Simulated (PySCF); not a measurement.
# C₄H₄: electronic structure in real space, part 2 of 3

Aim: take C₄H₄ and compute its lowest excited states, measure its response to a uniform field and analyse its density (charges, bond critical points, surface potential).

PySCF 2.14.0; Gaussian basis, gas phase. Earlier steps stand in the parts before.

## (4) Response to an electric field (CAM-B3LYP/6-311+g**)

Input file input.py:

```python
import numpy as np
from pyscf import gto, scf, dft
from pyscf.scf import atom_ks, atom_hf
from scipy.linalg import block_diag

def solve(mol, dm0=None, hcore=None):
    mf = (dft.UKS if mol.spin else dft.RKS)(mol, xc='camb3lyp')
    mf.grids.level = 3
    mf = mf.density_fit(auxbasis='def2-universal-jkfit')
    mf.conv_tol, mf.max_cycle = 1e-8, 80
    if hcore is not None:
        mf.get_hcore = lambda *args: hcore
    mf.kernel(dm0)
    if not mf.converged:
        mf = mf.newton().run(mf.mo_coeff, mf.mo_occ, max_cycle=30)
    assert mf.converged, 'SCF not converged'
    return mf

mol = gto.M(atom='''
C     -1.57955     0.00019     0.00000
C     -0.27040    -0.00052     0.00000
C      1.01973    -0.66177     0.00000
C      1.01981     0.66197     0.00000
H     -2.14174     0.91830     0.00000
H     -2.14185    -0.91771     0.00000
H      1.57295    -1.57004     0.00000
H      1.57314     1.57018     0.00000
''', basis='6-311+g**', charge=0, spin=0, verbose=4)
field = np.array([0.0, 0.005, 0.0])  # atomic units
mol.set_common_orig(mol.atom_charges() @ mol.atom_coords() / mol.atom_charges().sum())
mf = solve(mol)
out = dict(dm0=mf.make_rdm1(), d0=mf.dip_moment(unit='AU'), e0=mf.e_tot)
for name, sign in (('p', 1), ('m', -1)):
    h = mf.get_hcore() + sign * np.einsum('x,xij->ij', field, mol.intor('int1e_r'))
    mi = solve(mol, mf.make_rdm1(), h)
    out.update({'dm' + name: mi.make_rdm1(), 'd' + name: mi.dip_moment(unit='AU'), 'e' + name: mi.e_tot})
# spherically averaged free atoms, for the promolecule
atm = atom_ks.get_atm_nrks(mol, xc='camb3lyp')
pro = block_diag(*[(atm[a[0]][2] * atm[a[0]][3]) @ atm[a[0]][2].T for a in mol._atom])
np.savez('result.npz', pro=pro, **out)
```

The run is started by

```bash
$ OMP_NUM_THREADS=1 python input.py
```

The log of the run:

```text
[ENV] PYSCF_TMPDIR <dir>
[ENV] PYSCF_MAX_MEMORY 1375
[INPUT] verbose = 4
[INPUT] num. atoms = 8
[INPUT] num. electrons = 28
[INPUT] charge = 0
[INPUT] spin (= nelec alpha-beta = 2S) = 0
[INPUT] symmetry False subgroup None
[INPUT] Mole.unit = angstrom
[INPUT] Symbol           X                Y                Z      unit          X                Y                Z       unit  Magmom
[INPUT]  1 C     -1.579550000000   0.000190000000   0.000000000000 AA   -2.984916900057   0.000359047964   0.000000000000 Bohr   0.0
[INPUT]  2 C     -0.270400000000  -0.000520000000   0.000000000000 AA   -0.510981944082  -0.000982657585   0.000000000000 Bohr   0.0
[INPUT]  3 C      1.019730000000  -0.661770000000   0.000000000000 AA    1.927010421003  -1.250564057453   0.000000000000 Bohr   0.0
[INPUT]  4 C      1.019810000000   0.661970000000   0.000000000000 AA    1.927161599093   1.250942002678   0.000000000000 Bohr   0.0
[INPUT]  5 H     -2.141740000000   0.918300000000   0.000000000000 AA   -4.047302030026   1.735335500188   0.000000000000 Bohr   0.0
[INPUT]  6 H     -2.141850000000  -0.917710000000   0.000000000000 AA   -4.047509899900  -1.734220561775   0.000000000000 Bohr   0.0
[INPUT]  7 H      1.572950000000  -1.570040000000   0.000000000000 AA    2.972444707635  -2.966945604612   0.000000000000 Bohr   0.0
[INPUT]  8 H      1.573140000000   1.570180000000   0.000000000000 AA    2.972803755598   2.967210166270   0.000000000000 Bohr   0.0

nuclear repulsion = 96.2994416258849
number of shells = 56
number of NR pGTOs = 172
number of NR cGTOs = 112
basis = 6-311+g**
ecp = {}

******** <class 'pyscf.df.df_jk.DFRKS'> ********
method = DFRKS
initial guess = minao
damping factor = 0
level_shift factor = 0
DIIS = <class 'pyscf.scf.diis.CDIIS'>
diis_start_cycle = 1
diis_space = 8
diis_damp = 0
SCF conv_tol = 1e-08
SCF conv_tol_grad = None
SCF max_cycles = 80
direct_scf = False
XC library pyscf.dft.libxc version 7.0.0
    S. Lehtola, C. Steigemann, M. J.T. Oliveira, and M. A.L. Marques.,  SoftwareX 7, 1–5 (2018)
XC functionals = camb3lyp
    T. Yanai, D. P. Tew, and N. C. Handy.,  Chem. Phys. Lett. 393, 51 (2004)
radial grids:
    Treutler-Ahlrichs [JCP 102, 346 (1995); DOI:10.1063/1.469408] (M4) radial grids

becke partition: Becke, JCP 88, 2547 (1988); DOI:10.1063/1.454033
pruning grids: <function nwchem_prune at 0x717499e67600>
grids dens level: 3
symmetrized grids: False
atomic radii adjust function: <function treutler_atomic_radii_adjust at 0x717499e67ba0>
small_rho_cutoff = 0
Set gradient conv threshold to 0.0001
Initial guess from minao.
tot grids = 95704
******** <class 'pyscf.df.df.DF'> ********
auxbasis = def2-universal-jkfit
******** <class 'pyscf.df.df.DF'> ********
auxbasis = auxmol.basis = def2-universal-jkfit
init E= -155.422423498444
  HOMO = -0.251125723497125  LUMO = -0.0486918925945474  gap/eV = 5.50851
cycle= 1 E= -154.614533496051  delta_E= 0.808  |g|= 0.327  |ddm|=  2.7
  HOMO = -0.214967008898036  LUMO = 0.00358218815390007  gap/eV = 5.94703
cycle= 2 E= -154.620936109904  delta_E= -0.0064  |g|= 0.321  |ddm|= 0.894
  HOMO = -0.268588944561476  LUMO = 0.0175155893141558  gap/eV = 7.78530
cycle= 3 E= -154.647341238172  delta_E= -0.0264  |g|= 0.0376  |ddm|= 0.409
  HOMO = -0.273750012487294  LUMO = 0.0115602461651344  gap/eV = 7.76369
cycle= 4 E= -154.647653617096  delta_E= -0.000312  |g|= 0.0203  |ddm|= 0.083
  HOMO = -0.271278608699859  LUMO = 0.0151333223244764  gap/eV = 7.79367
cycle= 5 E= -154.647758021995  delta_E= -0.000104  |g|= 0.00357  |ddm|= 0.0351
  HOMO = -0.271415391504334  LUMO = 0.0151219992734258  gap/eV = 7.79708
cycle= 6 E= -154.647761302251  delta_E= -3.28e-06  |g|= 0.00179  |ddm|= 0.0121
  HOMO = -0.271391446785575  LUMO = 0.0150252467434827  gap/eV = 7.79380
cycle= 7 E= -154.64776208091  delta_E= -7.79e-07  |g|= 0.000301  |ddm|= 0.00361
  HOMO = -0.271402278892825  LUMO = 0.0150775075747404  gap/eV = 7.79551
cycle= 8 E= -154.647762123817  delta_E= -4.29e-08  |g|= 3.9e-05  |ddm|= 0.00229
  HOMO = -0.271407291411439  LUMO = 0.0150765850834509  gap/eV = 7.79562
cycle= 9 E= -154.647762124435  delta_E= -6.18e-10  |g|= 1.09e-05  |ddm|= 0.000207
  HOMO = -0.271407204340353  LUMO = 0.0150777701563333  gap/eV = 7.79565
Extra cycle  E= -154.647762124433  delta_E= 1.22e-12  |g|= 1.25e-05  |ddm|= 3.5e-05
converged SCF energy = -154.647762124433
Dipole moment(X, Y, Z, A.U.):  0.79934,  0.00005,  0.00000

******** <class 'pyscf.df.df_jk.DFRKS'> ********
method = DFRKS
initial guess = minao
damping factor = 0
level_shift factor = 0
DIIS = <class 'pyscf.scf.diis.CDIIS'>
diis_start_cycle = 1
diis_space = 8
diis_damp = 0
SCF conv_tol = 1e-08
SCF conv_tol_grad = None
SCF max_cycles = 80
direct_scf = False
XC library pyscf.dft.libxc version 7.0.0
    S. Lehtola, C. Steigemann, M. J.T. Oliveira, and M. A.L. Marques.,  SoftwareX 7, 1–5 (2018)
XC functionals = camb3lyp
    T. Yanai, D. P. Tew, and N. C. Handy.,  Chem. Phys. Lett. 393, 51 (2004)
radial grids:
    Treutler-Ahlrichs [JCP 102, 346 (1995); DOI:10.1063/1.469408] (M4) radial grids

becke partition: Becke, JCP 88, 2547 (1988); DOI:10.1063/1.454033
pruning grids: <function nwchem_prune at 0x717499e67600>
grids dens level: 3
symmetrized grids: False
atomic radii adjust function: <function treutler_atomic_radii_adjust at 0x717499e67ba0>
small_rho_cutoff = 0
Overwritten attributes  get_hcore  of <class 'pyscf.df.df_jk.DFRKS'>
Set gradient conv threshold to 0.0001
tot grids = 95704
******** <class 'pyscf.df.df.DF'> ********
auxbasis = def2-universal-jkfit
******** <class 'pyscf.df.df.DF'> ********
auxbasis = auxmol.basis = def2-universal-jkfit
init E= -154.647762395407
  HOMO = -0.271449996983481  LUMO = 0.0143416773025569  gap/eV = 7.77679
cycle= 1 E= -154.648089447006  delta_E= -0.000327  |g|= 0.027  |ddm|= 0.543
  HOMO = -0.271536379329152  LUMO = 0.0144114706433988  gap/eV = 7.78104
cycle= 2 E= -154.647962317765  delta_E= 0.000127  |g|= 0.0362  |ddm|= 0.0902
  HOMO = -0.271504546708183  LUMO = 0.0144447805009242  gap/eV = 7.78108
cycle= 3 E= -154.648274230592  delta_E= -0.000312  |g|= 0.00136  |ddm|= 0.0536
  HOMO = -0.271503466024328  LUMO = 0.0144440800338638  gap/eV = 7.78103
cycle= 4 E= -154.648274747807  delta_E= -5.17e-07  |g|= 0.00029  |ddm|= 0.0059
  HOMO = -0.271512095447719  LUMO = 0.0144396942340432  gap/eV = 7.78114
cycle= 5 E= -154.648274808117  delta_E= -6.03e-08  |g|= 0.000117  |ddm|= 0.00169
  HOMO = -0.271507875786092  LUMO = 0.0144442970433303  gap/eV = 7.78115
cycle= 6 E= -154.648274814688  delta_E= -6.57e-09  |g|= 3.22e-05  |ddm|= 0.000587
  HOMO = -0.271511271754203  LUMO = 0.0144394851858677  gap/eV = 7.78112
Extra cycle  E= -154.648274815063  delta_E= -3.76e-10  |g|= 3e-05  |ddm|= 0.00017
converged SCF energy = -154.648274815063
Dipole moment(X, Y, Z, A.U.):  0.79838,  0.20501, -0.00000

******** <class 'pyscf.df.df_jk.DFRKS'> ********
method = DFRKS
initial guess = minao
damping factor = 0
level_shift factor = 0
DIIS = <class 'pyscf.scf.diis.CDIIS'>
diis_start_cycle = 1
diis_space = 8
diis_damp = 0
SCF conv_tol = 1e-08
SCF conv_tol_grad = None
SCF max_cycles = 80
direct_scf = False
XC library pyscf.dft.libxc version 7.0.0
    S. Lehtola, C. Steigemann, M. J.T. Oliveira, and M. A.L. Marques.,  SoftwareX 7, 1–5 (2018)
XC functionals = camb3lyp
    T. Yanai, D. P. Tew, and N. C. Handy.,  Chem. Phys. Lett. 393, 51 (2004)
radial grids:
    Treutler-Ahlrichs [JCP 102, 346 (1995); DOI:10.1063/1.469408] (M4) radial grids

becke partition: Becke, JCP 88, 2547 (1988); DOI:10.1063/1.454033
pruning grids: <function nwchem_prune at 0x717499e67600>
grids dens level: 3
symmetrized grids: False
atomic radii adjust function: <function treutler_atomic_radii_adjust at 0x717499e67ba0>
small_rho_cutoff = 0
Set gradient conv threshold to 0.0001
tot grids = 95704
******** <class 'pyscf.df.df.DF'> ********
auxbasis = def2-universal-jkfit
******** <class 'pyscf.df.df.DF'> ********
auxbasis = auxmol.basis = def2-universal-jkfit
init E= -154.647761853459
  HOMO = -0.271451721587589  LUMO = 0.0143196673402966  gap/eV = 7.77624
cycle= 1 E= -154.648089074153  delta_E= -0.000327  |g|= 0.027  |ddm|= 0.543
  HOMO = -0.271541587723956  LUMO = 0.0144022344610908  gap/eV = 7.78093
cycle= 2 E= -154.647962266884  delta_E= 0.000127  |g|= 0.0362  |ddm|= 0.0901
  HOMO = -0.271506950706875  LUMO = 0.014428755635892  gap/eV = 7.78071
cycle= 3 E= -154.648273488489  delta_E= -0.000311  |g|= 0.00136  |ddm|= 0.0535
  HOMO = -0.271506775943145  LUMO = 0.0144282410190507  gap/eV = 7.78069
cycle= 4 E= -154.648274005815  delta_E= -5.17e-07  |g|= 0.00029  |ddm|= 0.00589
  HOMO = -0.271514538836374  LUMO = 0.0144237424981563  gap/eV = 7.78078
cycle= 5 E= -154.648274066127  delta_E= -6.03e-08  |g|= 0.000116  |ddm|= 0.00169
  HOMO = -0.271511262837763  LUMO = 0.0144285603206028  gap/eV = 7.78082
cycle= 6 E= -154.648274072709  delta_E= -6.58e-09  |g|= 3.08e-05  |ddm|= 0.000591
  HOMO = -0.271513681184267  LUMO = 0.0144234852889374  gap/eV = 7.78075
Extra cycle  E= -154.648274073083  delta_E= -3.74e-10  |g|= 2.83e-05  |ddm|= 0.000165
converged SCF energy = -154.648274073083
Dipole moment(X, Y, Z, A.U.):  0.79835, -0.20486, -0.00000
Spherically averaged atomic KS for {'C', 'H'}

******** <class 'pyscf.scf.atom_ks.AtomSphAverageRKS'> ********
method = AtomSphAverageRKS
initial guess = vsap
damping factor = 0
level_shift factor = 0
diis_start_cycle = 1
diis_space = 12
SCF conv_tol = 1e-09
SCF conv_tol_grad = None
SCF max_cycles = 50
direct_scf = True
direct_scf_tol = 1e-13
XC library pyscf.dft.libxc version 7.0.0
    S. Lehtola, C. Steigemann, M. J.T. Oliveira, and M. A.L. Marques.,  SoftwareX 7, 1–5 (2018)
XC functionals = camb3lyp
    T. Yanai, D. P. Tew, and N. C. Handy.,  Chem. Phys. Lett. 393, 51 (2004)
radial grids:
    Treutler-Ahlrichs [JCP 102, 346 (1995); DOI:10.1063/1.469408] (M4) radial grids

becke partition: Becke, JCP 88, 2547 (1988); DOI:10.1063/1.454033
pruning grids: <function nwchem_prune at 0x717499e67600>
grids dens level: 3
symmetrized grids: False
atomic radii adjust function: <function treutler_atomic_radii_adjust at 0x717499e67ba0>
User specified grid scheme (100, 434)
small_rho_cutoff = 0
Set gradient conv threshold to 3.16228e-05
tot grids = 24752
init E= 58.7232969698187
cycle= 1 E= 58.6804532287945  delta_E= -0.0428  |g|=    0  |ddm|= 0.587
cycle= 2 E= 58.6680391117272  delta_E= -0.0124  |g|=    0  |ddm|= 0.387
cycle= 3 E= 58.656413990886  delta_E= -0.0116  |g|=    0  |ddm|= 0.19
cycle= 4 E= 58.6560687237421  delta_E= -0.000345  |g|=    0  |ddm|= 0.0614
cycle= 5 E= 58.6558010238112  delta_E= -0.000268  |g|=    0  |ddm|= 0.0302
cycle= 6 E= 58.6557914340094  delta_E= -9.59e-06  |g|=    0  |ddm|= 0.0101
cycle= 7 E= 58.6557841661791  delta_E= -7.27e-06  |g|=    0  |ddm|= 0.00501
cycle= 8 E= 58.6557839011695  delta_E= -2.65e-07  |g|=    0  |ddm|= 0.00167
cycle= 9 E= 58.6557837010647  delta_E= -2e-07  |g|=    0  |ddm|= 0.000832
cycle= 10 E= 58.6557836937467  delta_E= -7.32e-09  |g|=    0  |ddm|= 0.000277
cycle= 11 E= 58.6557836882242  delta_E= -5.52e-09  |g|=    0  |ddm|= 0.000138
cycle= 12 E= 58.6557836879324  delta_E= -2.92e-10  |g|=    0  |ddm|= 1.53e-05
Extra cycle  E= 58.6557836878921  delta_E= -4.03e-11  |g|=    0  |ddm|= 2.05e-05
Atomic HF for atom  C  converged. SCF energy = 58.6557836878921

******** <class 'pyscf.scf.atom_ks.AtomSphAverageRKS'> ********
method = AtomSphAverageRKS
initial guess = vsap
damping factor = 0
level_shift factor = 0
diis_start_cycle = 1
diis_space = 12
SCF conv_tol = 1e-09
SCF conv_tol_grad = None
SCF max_cycles = 50
direct_scf = True
direct_scf_tol = 1e-13
XC library pyscf.dft.libxc version 7.0.0
    S. Lehtola, C. Steigemann, M. J.T. Oliveira, and M. A.L. Marques.,  SoftwareX 7, 1–5 (2018)
XC functionals = camb3lyp
    T. Yanai, D. P. Tew, and N. C. Handy.,  Chem. Phys. Lett. 393, 51 (2004)
radial grids:
    Treutler-Ahlrichs [JCP 102, 346 (1995); DOI:10.1063/1.469408] (M4) radial grids

becke partition: Becke, JCP 88, 2547 (1988); DOI:10.1063/1.454033
pruning grids: <function nwchem_prune at 0x717499e67600>
grids dens level: 3
symmetrized grids: False
atomic radii adjust function: <function treutler_atomic_radii_adjust at 0x717499e67ba0>
User specified grid scheme (100, 434)
small_rho_cutoff = 0
Set gradient conv threshold to 3.16228e-05
tot grids = 26240
init E= 95.8947092663912
cycle= 1 E= 95.8858735015559  delta_E= -0.00884  |g|=    0  |ddm|= 0.235
cycle= 2 E= 95.8858636518496  delta_E= -9.85e-06  |g|=    0  |ddm|= 0.00474
cycle= 3 E= 95.8858636337762  delta_E= -1.81e-08  |g|=    0  |ddm|= 0.000368
cycle= 4 E= 95.8858636337374  delta_E= -3.89e-11  |g|=    0  |ddm|= 6.64e-06
Extra cycle  E= 95.8858636337373  delta_E= -9.95e-14  |g|=    0  |ddm|= 9.53e-07
Atomic HF for atom  H  converged. SCF energy = 95.8858636337373
```

Wall time 14 s (1 thread of Intel Xeon 6975P-C (Granite Rapids), shared host); peak memory 0.55 GiB.

## (5) What the saved matrices give

Change of the density in a field of 0.26 V/Å.

The induced dipole is 0.52 D (along the field); α along this axis, from the fields in both directions, is 41 bohr³ (6.1 Å³).

Electrons gather most on C3 (Hirshfeld charge changes by −0.013 e) and leave C4 most (+0.013 e); 0.053 electrons are displaced in all.

[end of part 2 of 3]
